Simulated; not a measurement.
Results of PBE+SOC (plane waves, PAW) for chalcopyrite CdSnP2.

Numerical settings: plane-wave cutoff 520 eV, 8×8×8 k mesh, Fermi–Dirac smearing 0.01 eV, PAW data made under PBE.

Cell (relaxed at this level):

```
CdSnP2
1.0
   -2.98846     2.98846     5.86008
    2.98846    -2.98846     5.86008
    2.98846     2.98846    -5.86008
Cd Sn P
2 2 4
Direct
  0.00000   0.00000   0.00000
  0.75000   0.25000   0.50000
  0.50000   0.50000   0.00000
  0.25000   0.75000   0.50000
  0.87500   0.86893   0.49393
  0.13107   0.62500   0.00607
  0.37500   0.38107   0.50607
  0.61893   0.12500   0.99393
```

Give the computed bulk modulus B0, band gap and pressure derivative B′ of the bulk modulus.


bulk modulus B0: 57.2 GPa
band gap: 0.25 eV (direct)
pressure derivative B′ of the bulk modulus: 4.7

Measured, for comparison: band gap 1.17 eV (temperature not stated, not corrected to a static lattice, direct or pseudo-direct at Γ; as tabulated in Ghosh et al. (2024), arXiv:2401.16805). Computed (rounded) less measured: band gap -0.92 eV.

Note: the relaxation could not lower the start's symmetry, so the cell can be a saddle point above a distorted one; the bulk modulus comes from volumes at which shape and atoms were relaxed.

It cost about 4 core-hours (a rough figure) of CPU time.

The program is a quantum-chemistry and plane-wave code.
